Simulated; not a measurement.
With the unnamed program at the PBEsol level (PAW), Sr in the fcc (Cu type) structure (Fm-3m) relaxes to a = 5.919 Å. Sr has 12 nearest neighbours from 4.19 Å (cuboctahedral).

Electronic character: metallic (no gap).

Measured, for comparison: a (Å) 6.045 [static lattice; 0 K; as given in Gábor I. Csonka, John P. Perdew, Adrienn Ruzsinszky et al., Physical Review B (2009), arXiv:0903.4037] against 5.919. The calculation is for a static lattice.

The PBEsol relaxation kept the symmetry of its start. Scalar-relativistic: spin–orbit coupling is off unless named, which matters more the heavier the elements.

Potentials: the earlier of the program's two PAW sets. The files were generated under PBE; for other functionals the program regenerates the frozen cores, and for LDA and PBEsol the local potential too.
